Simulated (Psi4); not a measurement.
# A workflow on NOF (nitrosyl fluoride)

Aim: a geometry optimisation (BLYP/6-31G*), then the harmonic vibrations, then a single-point energy (MP2/def2-TZVPP), then the excited states (TDA-BLYP/6-31G*) of NOF (nitrosyl fluoride). 

The results are computed with Psi4 1.11.

**Experimental background.**

NIST CCCBDB; in doubt, as an older value, an estimate or one at odds with other calculations quotes, for the gas: dipole moment 1.81 D.

The runs below are set against these values where they give the same quantity.

### Step 1. The structure to begin with

NOF has 3 atoms, charge 0, and is taken as a singlet. As SMILES, `O=NF`. Geometry: relaxed at PBE0-D4/def2-TZVP. The run starts from this shape.

Bond lengths: O1–N2 1.127 Å, N2–F3 1.483 Å. Angles: O1–N2–F3 110.4°.

### Step 2. A geometry optimisation at BLYP/6-31G(d) (density fitting, Cartesian functions) (run 1)

File calc.inp:

```
memory 1.6 GB

molecule geom {
  0 1
  O      1.64094368     0.45914676     0.95382036
  N      0.28143691    -0.91186844     0.05652171
  F     -1.92239949     0.45274058    -1.01034207
  units bohr
  symmetry c1
}

set {
  basis 6-31G*
  geom_maxiter 60
}

result, w = optimize("blyp", return_wfn=True)
```

Started as:

```console
psi4 calc.inp calc.out -n 1
```

calc.out:

```text
[...]
  Running in c1 symmetry.
[...]
  Nuclear repulsion =   66.472921806039651
[...]
  Multiplicity = 1
[...]
  Nalpha       = 12
  Nbeta        = 12
[...]
    Number of basis functions: 45
[...]
   @DF-RKS iter   1:  -229.63446865938784   -2.11895e-01   9.51378e-03 DIIS/ADIIS
[...]
   @DF-RKS iter   8:  -229.69867390260475   -3.12639e-13   3.38761e-09 DIIS
[...]
    Orbital Energies [Eh]
    ---------------------
    Doubly Occupied:
       1A    -24.293683     2A    -18.948461     3A    -14.251472
       4A     -1.173495     5A     -1.030607     6A     -0.630349
       7A     -0.501818     8A     -0.484934     9A     -0.460435
      10A     -0.323059    11A     -0.306163    12A     -0.281944
[...]
  @DF-RKS Final Energy:  -229.69867390260475
   => Energetics <=
    Nuclear Repulsion Energy =             64.0927995851435242
    One-Electron Energy =                -443.7092602505517220
    Two-Electron Energy =                 175.6603066154024759
    DFT Exchange-Correlation Energy =     -25.7425198525989885
    Empirical Dispersion Energy =           0.0000000000000000
    VV10 Nonlocal Energy =                  0.0000000000000000
    Total Energy =                       -229.6986739026047530
[...]
 Multipole Moments:
 ------------------------------------------------------------------------------------
     Multipole            Electronic (a.u.)      Nuclear  (a.u.)        Total (a.u.)
 ------------------------------------------------------------------------------------
 L = 1.  Multiply by 2.5417464519 to convert [e a0] to [Debye]
 Dipole X            :         -0.6271318            1.0579648            0.4308330
 Dipole Y            :          0.0897204           -0.1994876           -0.1097672
 Dipole Z            :          0.0000000            0.0000000            0.0000000
 Magnitude           :                                                    0.4445964
[...]
  -Total Gradient:
     Atom            X                  Y                   Z
    ------   -----------------  -----------------  -----------------
       1        0.000032246268    -0.000014841652    -0.000000000000
       2        0.000004484399    -0.000010285368    -0.000000000000
       3        0.000032165061    -0.000055964740    -0.000000000000
[...]
    Final optimized geometry and variables:
    Molecular point group: c1
    Full point group: Cs
    Geometry (in Bohr), charge = 0, multiplicity = 1:
    O            2.119625011924     0.405821273353     0.000000000000
    N            0.441407647084    -1.012749318888     0.000000000000
    F           -2.109876535208     0.404798602091     0.000000000000
    Psi4 run time: 0:00:08.91
[...]
```

On the terminal:

```text
Optimizer: Optimization complete!
```

It took 11 s on 1 thread of AMD EPYC 7B13 (Zen 3), shared host; peak memory 0.31 GiB.

The path in brief:

```csv
step,energy from the first frame kept (eV),largest force (eV/Å)
0,0.0000,4.5330
1,-0.1108,0.9067
2,-0.1176,0.2356
3,-0.1187,0.0865
4,-0.1188,0.0472
5,-0.1188,0.0033
```

After the run. Bond lengths: O1–N2 1.163 Å. A long bond or contact: N2–F3 1.544 Å.

### Step 3. Vibrational wavenumbers at BLYP/6-31G(d) (density fitting, Cartesian functions) (run 2)

File input.in:

```
memory 1.6 GB

molecule system {
  0 1
  O      0.904206     0.248102     0.525052
  N      0.160538    -0.499232     0.034502
  F     -1.056033     0.247563    -0.555135
  units angstrom
}

set {
  reference                  rks
  t                          400.0
  rotational_symmetry_number 1
}

result = frequency('blyp/6-31G*')
print_variables()
```

Started as:

```console
psi4 -n 1 input.in input.out
```

input.out:

```text
[...]
  Running in cs symmetry.
[...]
  Nuclear repulsion =   64.092806358864863
[...]
  Multiplicity = 1
[...]
  Nalpha       = 12
  Nbeta        = 12
[...]
    Number of basis functions: 45
[...]
   @DF-RKS iter   1:  -229.63584720754946   -3.34146e-01   1.24551e-02 ADIIS/DIIS
[...]
  Running in c1 symmetry.
[...]
   @DF-RKS iter  11:  -229.69867390265486   -1.36424e-12   3.29765e-09 DIIS
[...]
    Orbital Energies [Eh]
    ---------------------
    Doubly Occupied:
       1A    -24.293683     2A    -18.948461     3A    -14.251472
       4A     -1.173494     5A     -1.030608     6A     -0.630349
       7A     -0.501818     8A     -0.484934     9A     -0.460435
      10A     -0.323059    11A     -0.306163    12A     -0.281944
[...]
  @DF-RKS Final Energy:  -229.69867390265486
   => Energetics <=
    Nuclear Repulsion Energy =             64.0927994519349369
    One-Electron Energy =                -443.7092594092227955
    Two-Electron Energy =                 175.6603057266880228
    DFT Exchange-Correlation Energy =     -25.7425196720550140
    Empirical Dispersion Energy =           0.0000000000000000
    VV10 Nonlocal Energy =                  0.0000000000000000
    Total Energy =                       -229.6986739026548605
[...]
 Multipole Moments:
 ------------------------------------------------------------------------------------
     Multipole            Electronic (a.u.)      Nuclear  (a.u.)        Total (a.u.)
 ------------------------------------------------------------------------------------
 L = 1.  Multiply by 2.5417464519 to convert [e a0] to [Debye]
 Dipole X            :         -0.6271322            1.0579647            0.4308325
 Dipole Y            :          0.0897203           -0.1994875           -0.1097672
 Dipole Z            :          0.0001938           -0.0003715           -0.0001776
 Magnitude           :                                                    0.4445958
[...]
  -Total Gradient:
     Atom            X                  Y                   Z
    ------   -----------------  -----------------  -----------------
       1        0.000032464689    -0.000014643805    -0.000000019273
       2        0.000004233050    -0.000010474815    -0.000000010427
       3        0.000032197869    -0.000055973319    -0.000000057411
[...]
  ==> Harmonic Vibrational Analysis <==
[...]
  Freq [cm^-1]                 510.8031            794.8159           1817.3304
[...]
  IR activ [km/mol]            47.8744             136.8793            182.8088
[...]
  Total E_0, Enthalpy at 0 [K]                                                         -229.69155930 [Eh]
[...]
  Total H, Enthalpy at  400.00 [K]                                                     -229.68581932 [Eh]
[...]
  Total G, Gibbs energy at  400.00 [K]                                                 -229.72559707 [Eh]
[...]
```

The script printed:

```text
Warning: used thermodynamics relations inappropriate for low-frequency modes: ['510.8031']
```

Wall time 21 s (1 thread of AMD EPYC 7B13 (Zen 3), shared host); peak memory 0.3 GiB.

### Step 4. The energy at MP2/def2-TZVPP (density fitting, density fitting for correlation) (run 3)

File calc.py:

```python
import psi4

psi4.set_memory(1600000000)
psi4.set_num_threads(1)
psi4.set_output_file('run.log', False)

geom = psi4.geometry("""
0 1
O
N 1 1.162837
F 2 1.54448 1 110.73523
""")

options = {'num_frozen_docc': 3}
psi4.set_options(options)

E = psi4.energy("mp2/def2-TZVPP", molecule=geom)
print(f'total energy {E:.8f} hartree = {E * 27.211386:.5f} eV')
```

Started as:

```console
python calc.py
```

run.log:

```text
[...]
  Running in cs symmetry.
[...]
  Nuclear repulsion =   64.092808679152967
[...]
  Multiplicity = 1
[...]
  Nalpha       = 12
  Nbeta        = 12
[...]
    Number of basis functions: 93
[...]
   @DF-RHF iter   1:  -228.61145086398508   -8.63876e-01   7.13468e-03 DIIS/ADIIS
[...]
   @DF-RHF iter  14:  -228.70814374824036   -1.36424e-12   5.57779e-09 DIIS
[...]
    Orbital Energies [Eh]
    ---------------------
    Doubly Occupied:
       1Ap   -26.296940     2Ap   -20.749502     3Ap   -15.876575
       4Ap    -1.675594     5Ap    -1.544516     6Ap    -0.999599
       7Ap    -0.792510     8Ap    -0.775404     1App   -0.729070
       9Ap    -0.624949     2App   -0.616506    10Ap    -0.519298
[...]
  @DF-RHF Final Energy:  -228.70814374824036
   => Energetics <=
    Nuclear Repulsion Energy =             64.0928086791529665
    One-Electron Energy =                -443.2009723922835178
    Two-Electron Energy =                 150.4000199648902196
    Total Energy =                       -228.7081437482403601
[...]
 Multipole Moments:
 ------------------------------------------------------------------------------------
     Multipole            Electronic (a.u.)      Nuclear  (a.u.)        Total (a.u.)
 ------------------------------------------------------------------------------------
 L = 1.  Multiply by 2.5417464519 to convert [e a0] to [Debye]
 Dipole X            :          0.1494391           -0.8353254           -0.6858864
 Dipole Y            :         -0.3657488            0.6792022            0.3134534
 Dipole Z            :          0.0000000            0.0000000            0.0000000
 Magnitude           :                                                    0.7541175
[...]
```

On the terminal:

```text
total energy -229.41270908 hartree = -6242.63778 eV
```

Run time: 2.6 s. Hardware: 1 thread of AMD EPYC 7B13 (Zen 3), shared host; peak memory 0.21 GiB.

### Step 5. The vertical excitations at TDA-BLYP/6-31G(d) (density fitting, Cartesian functions, save jk yes) (run 4)

File calc.inp:

```
memory 1.6 GB

molecule molecule1 {
  0 1
  O      0.904206     0.248102     0.525052
  N      0.160538    -0.499232     0.034502
  F     -1.056033     0.247563    -0.555135
  symmetry c1
}

set {
  basis   6-31G*
  save_jk true
}

from psi4.driver.procrouting.response.scf_response import tdscf_excitations
e, wfn = energy('blyp', return_wfn=True)
states = tdscf_excitations(wfn, states=4, tda=True)
print_variables()
```

Started as:

```console
psi4 -i calc.inp -o calc.out -n 1
```

calc.out:

```text
[...]
  Running in c1 symmetry.
[...]
  Nuclear repulsion =   64.092806358864863
[...]
  Multiplicity = 1
[...]
  Nalpha       = 12
  Nbeta        = 12
[...]
    Number of basis functions: 45
[...]
   @DF-RKS iter   1:  -229.63584720754454   -3.34146e-01   9.71888e-03 DIIS/ADIIS
[...]
   @DF-RKS iter   9:  -229.69867390236092   -3.77401e-09   5.25795e-07 DIIS
[...]
    Orbital Energies [Eh]
    ---------------------
    Doubly Occupied:
       1A    -24.293683     2A    -18.948461     3A    -14.251472
       4A     -1.173495     5A     -1.030607     6A     -0.630349
       7A     -0.501818     8A     -0.484934     9A     -0.460435
      10A     -0.323059    11A     -0.306163    12A     -0.281944
[...]
  @DF-RKS Final Energy:  -229.69867390236092
   => Energetics <=
    Nuclear Repulsion Energy =             64.0928063588648627
    One-Electron Energy =                -443.7093016518512059
    Two-Electron Energy =                 175.6603447350779845
    DFT Exchange-Correlation Energy =     -25.7425233444525965
    Empirical Dispersion Energy =           0.0000000000000000
    VV10 Nonlocal Energy =                  0.0000000000000000
    Total Energy =                       -229.6986739023609232
[...]
 Multipole Moments:
 ------------------------------------------------------------------------------------
     Multipole            Electronic (a.u.)      Nuclear  (a.u.)        Total (a.u.)
 ------------------------------------------------------------------------------------
 L = 1.  Multiply by 2.5417464519 to convert [e a0] to [Debye]
 Dipole X            :         -0.6271374            1.0579647            0.4308273
 Dipole Y            :          0.0897204           -0.1994875           -0.1097671
 Dipole Z            :         -0.0000000           -0.0000000           -0.0000000
 Magnitude           :                                                    0.4445908
[...]
**********                               WARNING                                **********
**********       The names of excited state variables changed between 1.5       **********
[...]
**********                               WARNING                                **********
**********  Length-gauge rotatory strengths are **NOT** gauge-origin invariant  **********
[...]
                                    Excitation Energy         Total Energy        Oscillator Strength             Rotatory Strength
[...]
Excited State    1 (1 A):   0.14135 au   322.34 nm f = 0.0027
[...]
Excited State    2 (1 A):   0.15030 au   303.16 nm f = 0.0000
[...]
Excited State    3 (1 A):   0.19590 au   232.58 nm f = 0.0083
[...]
Excited State    4 (1 A):   0.27298 au   166.91 nm f = 0.0015
[...]
**********                               WARNING                                **********
**********       The names of excited state variables changed between 1.5       **********
[...]
```

Run time: 5.1 s. Hardware: 1 thread of AMD EPYC 7B13 (Zen 3), shared host; peak memory 0.28 GiB.

The roots found:

```csv
excited state,energy (eV),strength,label
1,3.846,0.0027,A 1
2,4.090,0.0000,A 1
3,5.331,0.0083,A 1
4,7.428,0.0015,A 1
```

### Step 6. Summary of results

```
                                                                  quantity             value
                               run 1, BLYP/6-31G*: total energy at the end     -229.69867 Eh
                                         run 1, BLYP/6-31G*: dipole moment            1.13 D
                                           run 1, BLYP/6-31G*: HOMO energy          -7.67 eV
                                           run 1, BLYP/6-31G*: LUMO energy          -4.35 eV
                                         run 1, BLYP/6-31G*: HOMO–LUMO gap           3.32 eV
                            run 2, BLYP/6-31G*: lowest harmonic wavenumber          511 cm⁻¹
                           run 2, BLYP/6-31G*: highest harmonic wavenumber         1817 cm⁻¹
                                     run 2, BLYP/6-31G*: zero-point energy       18.7 kJ/mol
run 2, BLYP/6-31G*: ideal-gas entropy at 400 K (symmetry number 1 as used)  62.4 cal/(mol K)
                                       run 3, MP2/def2-TZVPP: total energy     -229.41271 Eh
                run 3, MP2/def2-TZVPP: HOMO energy (Hartree–Fock orbitals)         -14.13 eV
                run 3, MP2/def2-TZVPP: LUMO energy (Hartree–Fock orbitals)           0.99 eV
              run 3, MP2/def2-TZVPP: HOMO–LUMO gap (Hartree–Fock orbitals)          15.12 eV
        run 3, MP2/def2-TZVPP: correlation energy (3 core orbitals frozen)        -704.6 mEh
                 run 4, TDA-BLYP/6-31G*: ground-state or mean-field energy     -229.69867 Eh
            run 4, TDA-BLYP/6-31G*: dipole moment (BLYP Kohn–Sham density)            1.13 D
             run 4, TDA-BLYP/6-31G*: HOMO energy (BLYP Kohn–Sham orbitals)          -7.67 eV
             run 4, TDA-BLYP/6-31G*: LUMO energy (BLYP Kohn–Sham orbitals)          -4.35 eV
           run 4, TDA-BLYP/6-31G*: HOMO–LUMO gap (BLYP Kohn–Sham orbitals)           3.32 eV
                          run 4, TDA-BLYP/6-31G*: lowest excitation energy           3.85 eV
```

**Reading.** The optimisation (run 1, BLYP/6-31G*) took 6 steps and changed the energy by -0.119 eV. All 3 modes (run 2, BLYP/6-31G*) are real, so the shape is a minimum at this level. At BLYP/6-31G*: Experiment gives 1.81 D for the dipole moment (NIST CCCBDB; in doubt, as an older value, an estimate or one at odds with other calculations), so the computed value is 0.68 D (38 %) too low.
